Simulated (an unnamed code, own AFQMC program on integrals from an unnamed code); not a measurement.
**SiO (triplet): quantum Monte Carlo beside coupled cluster at distance Si1–O2 = 3.255 Å, 6-31G**

How near does AFQMC come to the top of the ladder for SiO (triplet)?

Computed with the unnamed code, Gaussian basis, and an in-house AFQMC program on its integrals; all values are calculated. Level: 6-31G, frozen cores.

Plan: Full CI; PBE (unrestricted); CCSD(T) on UHF; r2SCAN (unrestricted); PBE0 (unrestricted); Full CI; B3LYP (unrestricted); Full CI (quintet); wB97M-V (unrestricted); CCSDT(Q) on UHF; B2PLYP (unrestricted); Phaseless AFQMC, CISD trial on UHF; Free-projection AFQMC, single-determinant trial on UHF; CCSD(T) on ROHF; Full CI; CCSDT(Q) on ROHF; Phaseless AFQMC, CISD trial on ROHF; Free-projection AFQMC, single-determinant trial on ROHF.

9 further runs of the same task are left out: 1 for a known fault of the program, 8 that didn't finish. Runs told in other sessions of the task aren't counted.

## 1. What is computed

The geometry derives from a PBE0/def2-TZVP stationary point (not a proven minimum). One bond is set to the value named and the two fragments are kept rigid.

2 atoms, charge 0, spin multiplicity 3.

Atoms are counted from 1 here; the program's logs count them from 0.

No contacts short enough for the rule that draws bonds.

## 2. Full CI

in.yaml

```yaml
crystal:
  periodic: [false, false, false]
  atoms:
    - {symbol: Si, position_ang: [0.000000, 0.000000, 0.000000]}
    - {symbol: O, position_ang: [0.000000, 0.000000, 3.255000]}
basis:
  gaussian: {orbitals: 6-31G}
magnetization: {spin_polarized: false, initial_magnetization: 2}
correlation: {method: fci, electrons: outside_noble_gas}
```

Command:

```bash
$ dft run in.yaml --threads 1 --pin off --events-out ev --progress --plain --max-ram 24576MiB --backend cuda --devices 0, --max-vram 18GiB
```

Standard output (excerpt; [...] marks lines left out):

```text
Functional definition: HF
  name "HF"
  cite "Fock, Z. Phys. 61, 126 (1930) doi:10.1007/BF01340294"
  parent pbe
[...]
372 factors; integrals over basis functions are off by at most 4.9e-8 eV
[...]
mean field -9892.70547816 eV, -363.5502208057 hartree, gradient 2.0e-6 eV, S^2 2.000000; 22 other end points of the search recorded, 0 dependent functions left out
[...]
determinant -9892.70547816 eV, -363.5502208057 hartree, with singles and doubles -9895.47867329 eV, -363.6521338472 hartree
determinant -9892.61491253 eV, -363.5468925802 hartree, with singles and doubles -9895.38519250 eV, -363.6486984913 hartree
determinant -9892.54761949 eV, -363.5444196065 hartree, with singles and doubles -9895.38990155 eV, -363.6488715459 hartree
determinant -9891.16340586 eV, -363.4935506939 hartree, with singles and doubles -9895.73230385 eV, -363.6614545981 hartree
determinant -9891.14450164 eV, -363.4928559767 hartree, with singles and doubles -9895.72069342 eV, -363.6610279228 hartree
determinant -9890.97802119 eV, -363.4867379329 hartree, with singles and doubles -9893.99935941 eV, -363.5977700647 hartree
determinant -9892.70547816 eV, -363.5502208057 hartree, with singles and doubles -9895.44250817 eV, -363.6508048034 hartree
determinant -9892.61491253 eV, -363.5468925802 hartree, with singles and doubles -9895.38523365 eV, -363.6487000038 hartree
determinant -9892.54761949 eV, -363.5444196065 hartree, with singles and doubles -9895.49253259 eV, -363.6526431670 hartree
determinant -9891.16340586 eV, -363.4935506939 hartree, with singles and doubles -9896.25946188 eV, -363.6808272986 hartree
determinant -9891.14450164 eV, -363.4928559767 hartree, with singles and doubles -9896.24896957 eV, -363.6804417131 hartree
unrestricted determinant -9893.78875456 eV, -363.5900304792 hartree, S^2 2.9606
6 core orbitals not correlated: weight in the atoms' cores, before any rotation towards them, 1.000 or more for the frozen orbitals, at most 0.000 for the correlated occupied ones
reference -9892.70547816 eV, -363.5502208057 hartree; 6, 4 occupied and 10, 12 virtual orbitals, 372 factors
state -9896.81802069 eV, -363.7013539560 hartree
6 core orbitals not correlated: weight in the atoms' cores, before any rotation towards them, 1.000 or more for the frozen orbitals, at most 0.000 for the correlated occupied ones
state -9896.81937786 eV, -363.7014038312 hartree
Total energy: -9896.81937786 eV, -363.7014038312 hartree
```

Run time: 22 s. Hardware: 1 × NVIDIA H100 80GB HBM3 with 1 thread of AMD EPYC 7R13 (Zen 3), shared host; peak host memory 1.5 GiB.

From the report: 4,777,056 determinants, symmetry A1.

## 3. PBE (unrestricted)

in.yaml

```yaml
crystal:
  periodic: [false, false, false]
  atoms:
    - {symbol: Si, position_ang: [0.000000, 0.000000, 0.000000]}
    - {symbol: O, position_ang: [0.000000, 0.000000, 3.255000]}
basis:
  gaussian: {orbitals: 6-31G}
magnetization: {spin_polarized: true, initial_magnetization: 2}
hamiltonian: {xc: {name: PBE}}
output: {orbitals: {seedname: orbitals}}
```

Command:

```bash
$ dft run in.yaml --threads 1 --pin off --events-out ev --progress --plain --max-ram 8192MiB --backend cpu
```

Standard output (excerpt; [...] marks lines left out):

```text
Functional definition: PBE
  name "PBE"
  cite "Perdew, Burke & Ernzerhof, Phys. Rev. Lett. 77, 3865 (1996) doi:10.1103/PhysRevLett.77.3865"
  parent pbe
[...]
215 factors; integrals over basis functions are off by at most 2.4e-4 eV
[...]
mean field -9910.21752103 eV, -364.1937765112 hartree, gradient 6.5e-6 eV, S^2 2.468164; 16 other end points of the search recorded, 0 dependent functions left out
reference -9910.21754177 eV, -364.1937772732 hartree; 12, 10 occupied and 10, 12 virtual orbitals, 215 factors
Total energy: -9910.21754177 eV, -364.1937772732 hartree
```

Wall time 5 s (1 thread of AMD EPYC 7R13 (Zen 3), shared host); peak memory 1.5 GiB.

From the report: ⟨S²⟩ of the determinant 2.468 (pure triplet: 2.00).

## 4. CCSD(T) on UHF

Edit in.yaml of step 3 so:

```diff
@@ -8,3 +8,2 @@
 magnetization: {spin_polarized: true, initial_magnetization: 2}
-hamiltonian: {xc: {name: PBE}}
-output: {orbitals: {seedname: orbitals}}
+correlation: {method: ccsd_t, electrons: outside_noble_gas, hamiltonian_folder: ham}
```

Command:

```bash
$ dft run in.yaml --threads 1 --pin off --events-out ev --progress --plain --max-ram 24576MiB --backend cuda --devices 0, --max-vram 18GiB
```

Standard output (excerpt; [...] marks lines left out):

```text
Functional definition: HF
  name "HF"
  cite "Fock, Z. Phys. 61, 126 (1930) doi:10.1007/BF01340294"
  parent pbe
[...]
215 factors; integrals over basis functions are off by at most 2.4e-4 eV
[...]
mean field -9893.83449891 eV, -363.5917115529 hartree, gradient 6.4e-6 eV, S^2 3.002377; 50 other end points of the search recorded, 0 dependent functions left out
determinant -9893.83449891 eV, -363.5917115529 hartree, with singles and doubles -9896.38357811 eV, -363.6853884859 hartree
determinant -9893.78862239 eV, -363.5900256220 hartree, with singles and doubles -9896.36420819 eV, -363.6846766544 hartree
determinant -9893.77375371 eV, -363.5894792080 hartree, with singles and doubles -9896.35089233 eV, -363.6841873056 hartree
determinant -9893.72582410 eV, -363.5877178274 hartree, with singles and doubles -9896.36266095 eV, -363.6846197942 hartree
[...]
determinant -9892.96381613 eV, -363.5597145511 hartree, with singles and doubles -9896.10882415 eV, -363.6752914641 hartree
determinant -9892.96143532 eV, -363.5596270579 hartree, with singles and doubles -9896.04649349 eV, -363.6730008545 hartree
6 core orbitals not correlated: weight in the atoms' cores, before any rotation towards them, 1.000 or more for the frozen orbitals, at most 0.000 for the correlated occupied ones
reference -9893.83449891 eV, -363.5917115529 hartree; 6, 4 occupied and 10, 12 virtual orbitals, 215 factors
second order -1.80928248 eV of doubles, -0.00000000 eV of singles
cycle   1  -2.69994590 eV  change    9.8e-7 eV  update   6.1e-6
[...]
cycle   5  -2.69996441 eV  change   -1.9e-6 eV  update   1.4e-6
perturbative correction -0.10052094 eV, -0.0036940765 hartree
WARN: the results are in doubt because among natural orbitals the method converges to other amplitudes
Total energy: -9896.63498426 eV, -363.6946274913 hartree
In doubt: among natural orbitals the method converges to other amplitudes
```

Wall time 21 s (1 × NVIDIA H100 80GB HBM3 with 1 thread of AMD EPYC 7R13 (Zen 3), shared host); peak host memory 1.5 GiB.

From the report: ⟨S²⟩ of the determinant 3.002 (pure triplet: 2.00); correlation -2.8005 eV; T1 0.016; largest double amplitude 0.76. The determinant of CCSD(T) (⟨S²⟩ 3.00) is far from a pure spin state, so its energy mixes those of several spin states; high orders of coupled cluster remove much of that, low ones don't. The program marks this result as in doubt; its last lines say why.

This run also writes the integrals to the folder ham.

## 5. r2SCAN (unrestricted)

Edit in.yaml of step 4 so:

```diff
@@ -8,2 +8,2 @@
 magnetization: {spin_polarized: true, initial_magnetization: 2}
-correlation: {method: ccsd_t, electrons: outside_noble_gas, hamiltonian_folder: ham}
+hamiltonian: {xc: {name: r2SCAN}}
```

Command:

```bash
$ dft run in.yaml --threads 1 --pin off --events-out ev --progress --plain --max-ram 8192MiB --backend cpu
```

Standard output (excerpt; [...] marks lines left out):

```text
Functional definition: r2SCAN
  name "r2SCAN"
  cite "Furness, Kaplan, Ning, Perdew & Sun, J. Phys. Chem. Lett. 11, 8208 (2020) doi:10.1021/acs.jpclett.0c02405"
  cite "Furness, Kaplan, Ning, Perdew & Sun, J. Phys. Chem. Lett. 11, 9248 (2020) doi:10.1021/acs.jpclett.0c03077"
  parent r2scan
[...]
215 factors; integrals over basis functions are off by at most 2.4e-4 eV
[...]
mean field -9914.38836420 eV, -364.3470521706 hartree, gradient 8.7e-6 eV, S^2 2.557011; 32 other end points of the search recorded, 0 dependent functions left out
reference -9914.38837290 eV, -364.3470524904 hartree; 12, 10 occupied and 10, 12 virtual orbitals, 215 factors
Total energy: -9914.38837290 eV, -364.3470524904 hartree
```

Wall time 20 s (1 thread of AMD EPYC 7R13 (Zen 3), shared host); peak memory 1.5 GiB.

From the report: ⟨S²⟩ of the determinant 2.557 (pure triplet: 2.00). The determinant of r2SCAN (⟨S²⟩ 2.56) is far from a pure spin state, so its energy mixes those of several spin states; that is harmless only where they are near-degenerate.

## 6. PBE0 (unrestricted)

Edit in.yaml of step 5 so:

```diff
@@ -8,2 +8,3 @@
 magnetization: {spin_polarized: true, initial_magnetization: 2}
-hamiltonian: {xc: {name: r2SCAN}}
+hamiltonian: {xc: {name: PBE0}}
+output: {orbitals: {seedname: orbitals}}
```

Launched as before.

Standard output (excerpt; [...] marks lines left out):

```text
Functional definition: PBE0
  name "PBE0"
  cite "Adamo & Barone, J. Chem. Phys. 110, 6158 (1999) doi:10.1063/1.478522"
  cite "Perdew, Burke & Ernzerhof, Phys. Rev. Lett. 77, 3865 (1996) doi:10.1103/PhysRevLett.77.3865"
  parent pbe
[...]
215 factors; integrals over basis functions are off by at most 2.4e-4 eV
[...]
mean field -9910.73238951 eV, -364.2126975788 hartree, gradient 2.6e-6 eV, S^2 2.716919; 18 other end points of the search recorded, 0 dependent functions left out
reference -9910.73240637 eV, -364.2126981985 hartree; 12, 10 occupied and 10, 12 virtual orbitals, 215 factors
Total energy: -9910.73240637 eV, -364.2126981985 hartree
```

Wall time 5.5 s (1 thread of AMD EPYC 7R13 (Zen 3), shared host); peak memory 1.5 GiB.

From the report: ⟨S²⟩ of the determinant 2.717 (pure triplet: 2.00). The determinant of PBE0 (⟨S²⟩ 2.72) is far from a pure spin state, so its energy mixes those of several spin states; that is harmless only where they are near-degenerate.

## 7. Full CI

in.yaml

```yaml
hamiltonian:
  integrals:
    folder: ../ham
correlation: {method: fci}
```

Command:

```bash
$ dft run in.yaml --threads 1 --pin off --events-out ev --progress --plain --max-ram 24576MiB --backend cuda --devices 0, --max-vram 18GiB
```

Standard output:

```text
Functional definition: HF
  name "HF"
  cite "Fock, Z. Phys. 61, 126 (1930) doi:10.1007/BF01340294"
  parent pbe
  exchange = exact_x
  correlation = 0
reference -9893.83449891 eV, -363.5917115529 hartree; 6, 4 occupied and 10, 12 virtual orbitals, 215 factors
state -9896.81901525 eV, -363.7013905057 hartree
Total energy: -9896.81901525 eV, -363.7013905057 hartree
```

Run time: 14 s. Hardware: 1 × NVIDIA H100 80GB HBM3 with 1 thread of AMD EPYC 7R13 (Zen 3), shared host; peak host memory 1.5 GiB.

From the report: 3,644,832 determinants.

## 8. B3LYP (unrestricted)

in.yaml

```yaml
crystal:
  periodic: [false, false, false]
  atoms:
    - {symbol: Si, position_ang: [0.000000, 0.000000, 0.000000]}
    - {symbol: O, position_ang: [0.000000, 0.000000, 3.255000]}
basis:
  gaussian: {orbitals: 6-31G}
magnetization: {spin_polarized: true, initial_magnetization: 2}
hamiltonian: {xc: {name: B3LYP}}
```

Command:

```bash
$ dft run in.yaml --threads 1 --pin off --events-out ev --progress --plain --max-ram 8192MiB --backend cpu
```

Standard output (excerpt; [...] marks lines left out):

```text
Functional definition: B3LYP
  name "B3LYP"
  cite "Stephens, Devlin, Chabalowski & Frisch, J. Phys. Chem. 98, 11623 (1994) doi:10.1021/j100096a001"
  cite "Becke, Phys. Rev. A 38, 3098 (1988) doi:10.1103/PhysRevA.38.3098"
  cite "Lee, Yang & Parr, Phys. Rev. B 37, 785 (1988) doi:10.1103/PhysRevB.37.785"
  cite "Vosko, Wilk & Nusair, Can. J. Phys. 58, 1200 (1980) doi:10.1139/p80-159"
[...]
215 factors; integrals over basis functions are off by at most 2.4e-4 eV
[...]
mean field -9916.84393301 eV, -364.4372926599 hartree, gradient 9.2e-6 eV, S^2 2.646938; 20 other end points of the search recorded, 0 dependent functions left out
reference -9916.84408833 eV, -364.4372983678 hartree; 12, 10 occupied and 10, 12 virtual orbitals, 215 factors
Total energy: -9916.84408833 eV, -364.4372983678 hartree
```

Run time: 4.7 s. Hardware: 1 thread of AMD EPYC 7R13 (Zen 3), shared host; peak memory 1.5 GiB.

From the report: ⟨S²⟩ of the determinant 2.647 (pure triplet: 2.00). The determinant of B3LYP (⟨S²⟩ 2.65) is far from a pure spin state, so its energy mixes those of several spin states; that is harmless only where they are near-degenerate.

## 9. Full CI (quintet)

Edit in.yaml of step 8 so:

```diff
@@ -7,3 +7,3 @@
   gaussian: {orbitals: 6-31G}
-magnetization: {spin_polarized: true, initial_magnetization: 2}
-hamiltonian: {xc: {name: B3LYP}}
+magnetization: {spin_polarized: false, initial_magnetization: 4}
+correlation: {method: fci, electrons: outside_noble_gas}
```

Command:

```bash
$ dft run in.yaml --threads 1 --pin off --events-out ev --progress --plain --max-ram 24576MiB --backend cuda --devices 0, --max-vram 18GiB
```

Standard output (excerpt; [...] marks lines left out):

```text
Functional definition: HF
  name "HF"
  cite "Fock, Z. Phys. 61, 126 (1930) doi:10.1007/BF01340294"
  parent pbe
[...]
373 factors; integrals over basis functions are off by at most 2.9e-8 eV
[...]
mean field -9894.30170809 eV, -363.6088811736 hartree, gradient 9.1e-6 eV, S^2 6.000000; 19 other end points of the search recorded, 0 dependent functions left out
[...]
determinant -9894.30170809 eV, -363.6088811736 hartree, with singles and doubles -9896.60333460 eV, -363.6934643878 hartree
determinant -9894.20699463 eV, -363.6054005183 hartree, with singles and doubles -9896.49421185 eV, -363.6894542006 hartree
determinant -9894.11251892 eV, -363.6019285999 hartree, with singles and doubles -9896.38987260 eV, -363.6856198040 hartree
determinant -9894.10142122 eV, -363.6015207670 hartree, with singles and doubles -9896.39182182 eV, -363.6856914365 hartree
[...]
determinant -9894.30170809 eV, -363.6088811736 hartree, with singles and doubles -9896.60477287 eV, -363.6935172433 hartree
determinant -9894.20699463 eV, -363.6054005183 hartree, with singles and doubles -9896.49467160 eV, -363.6894710963 hartree
determinant -9894.11251892 eV, -363.6019285999 hartree, with singles and doubles -9896.39070396 eV, -363.6856503561 hartree
determinant -9894.10142122 eV, -363.6015207670 hartree, with singles and doubles -9896.39232297 eV, -363.6857098535 hartree
determinant -9894.09772764 eV, -363.6013850304 hartree, with singles and doubles -9896.37452829 eV, -363.6850559110 hartree
6 core orbitals not correlated: weight in the atoms' cores, before any rotation towards them, 1.000 or more for the frozen orbitals, at most 0.000 for the correlated occupied ones
reference -9894.30170809 eV, -363.6088811736 hartree; 7, 3 occupied and 9, 13 virtual orbitals, 373 factors
state -9896.63200022 eV, -363.6945178301 hartree
Total energy: -9896.63200022 eV, -363.6945178301 hartree
```

Wall time 9.5 s (1 × NVIDIA H100 80GB HBM3 with 1 thread of AMD EPYC 7R13 (Zen 3), shared host); peak host memory 1.5 GiB.

From the report: 1,602,656 determinants, symmetry A1.

## 10. wB97M-V (unrestricted)

in.yaml

```yaml
crystal:
  periodic: [false, false, false]
  atoms:
    - {symbol: Si, position_ang: [0.000000, 0.000000, 0.000000]}
    - {symbol: O, position_ang: [0.000000, 0.000000, 3.255000]}
basis:
  gaussian: {orbitals: 6-31G}
magnetization: {spin_polarized: true, initial_magnetization: 2}
hamiltonian: {xc: {name: wB97M-V}}
output: {orbitals: {seedname: orbitals}}
```

Command:

```bash
$ dft run in.yaml --threads 1 --pin off --events-out ev --progress --plain --max-ram 8192MiB --backend cpu
```

Standard output (excerpt; [...] marks lines left out):

```text
Functional definition: wB97M-V
  name "wB97M-V"
  cite "Mardirossian & Head-Gordon, J. Chem. Phys. 144, 214110 (2016) doi:10.1063/1.4952647"
  cite "Becke, J. Chem. Phys. 107, 8554 (1997) doi:10.1063/1.475007"
  cite "Vydrov & Van Voorhis, J. Chem. Phys. 133, 244103 (2010) doi:10.1063/1.3521275"
  # Of w^i u^j: cxij and so on, Table III.
[...]
  gx(w, u) = 1 - cx + cx01*u + cx10*w
  gss(w, u) = css00 + css04*u^4 + css10*w + css20*w^2 + css43*w^4*u^3
  gos(w, u) = cos00 + cos10*w + (cos20 + cos21*u)*w^2 + (cos60 + cos61*u)*w^6
[...]
      + integral(e_c_pw_mod_opposite_spin*gos(b97_w_opposite, b97_u_opposite)) + vv10(b, c)
215 factors; integrals over basis functions are off by at most 2.4e-4 eV
103 factors; integrals over basis functions are off by at most 3.2e-6 eV
[...]
mean field -9915.03572713 eV, -364.3708423193 hartree, gradient 8.1e-6 eV, S^2 2.754941; 18 other end points of the search recorded, 0 dependent functions left out
reference -9915.03575461 eV, -364.3708433292 hartree; 12, 10 occupied and 10, 12 virtual orbitals, 215 factors
Total energy: -9915.03575461 eV, -364.3708433292 hartree
```

It took 23 s on 1 thread of AMD EPYC 7R13 (Zen 3), shared host; peak memory 1.5 GiB.

From the report: ⟨S²⟩ of the determinant 2.755 (pure triplet: 2.00). The determinant of wB97M-V (⟨S²⟩ 2.75) is far from a pure spin state, so its energy mixes those of several spin states; that is harmless only where they are near-degenerate.

## 11. CCSDT(Q) on UHF

Edit in.yaml of step 10 so:

```diff
@@ -8,3 +8,2 @@
 magnetization: {spin_polarized: true, initial_magnetization: 2}
-hamiltonian: {xc: {name: wB97M-V}}
-output: {orbitals: {seedname: orbitals}}
+correlation: {method: ccsdt_q, electrons: outside_noble_gas}
```

Command:

```bash
$ dft run in.yaml --threads 1 --pin off --events-out ev --progress --plain --max-ram 24576MiB --backend cuda --devices 0, --max-vram 18GiB
```

Standard output (excerpt; [...] marks lines left out):

```text
Functional definition: HF
  name "HF"
  cite "Fock, Z. Phys. 61, 126 (1930) doi:10.1007/BF01340294"
  parent pbe
[...]
372 factors; integrals over basis functions are off by at most 4.9e-8 eV
[...]
mean field -9893.83463506 eV, -363.5917165563 hartree, gradient 6.5e-6 eV, S^2 3.002377; 49 other end points of the search recorded, 0 dependent functions left out
determinant -9893.83463506 eV, -363.5917165563 hartree, with singles and doubles -9896.38372585 eV, -363.6853939153 hartree
determinant -9893.78875456 eV, -363.5900304792 hartree, with singles and doubles -9896.36435179 eV, -363.6846819317 hartree
determinant -9893.77388610 eV, -363.5894840733 hartree, with singles and doubles -9896.35105112 eV, -363.6841931409 hartree
determinant -9893.72593273 eV, -363.5877218194 hartree, with singles and doubles -9896.36279683 eV, -363.6846247880 hartree
[...]
determinant -9892.97211378 eV, -363.5600194841 hartree, with singles and doubles -9896.05510765 eV, -363.6733174192 hartree
determinant -9892.96398657 eV, -363.5597208145 hartree, with singles and doubles -9896.10897305 eV, -363.6752969359 hartree
determinant -9892.96161359 eV, -363.5596336094 hartree, with singles and doubles -9896.04671770 eV, -363.6730090942 hartree
6 core orbitals not correlated: weight in the atoms' cores, before any rotation towards them, 1.000 or more for the frozen orbitals, at most 0.000 for the correlated occupied ones
reference -9893.83463506 eV, -363.5917165563 hartree; 6, 4 occupied and 10, 12 virtual orbitals, 372 factors
second order -1.80933608 eV of doubles, -0.00000000 eV of singles
cycle   1  -2.13880884 eV  change   -3.3e-1 eV  update   5.8e-2
[...]
cycle 262  -2.87549715 eV  change   -7.3e-8 eV  update   5.2e-8
perturbative correction -0.08050110 eV, -0.0029583609 hartree
WARN: these amplitudes may be one of several solutions (largest doubles amplitude 0.93, level shift 0.00 eV)
Total energy: -9896.79063330 eV, -363.7003474882 hartree
```

It took 20 s on 1 × NVIDIA H100 80GB HBM3 with 1 thread of AMD EPYC 7R13 (Zen 3), shared host; peak host memory 1.5 GiB.

From the report: ⟨S²⟩ of the determinant 3.002 (pure triplet: 2.00); correlation -2.9560 eV; T1 0.073; largest double amplitude 0.93. The determinant of CCSDT(Q) (⟨S²⟩ 3.00) is far from a pure spin state, so its energy mixes those of several spin states; high orders of coupled cluster remove much of that, low ones don't. The report flags that the cluster equations may have other roots.

[end of part 1 of 2]
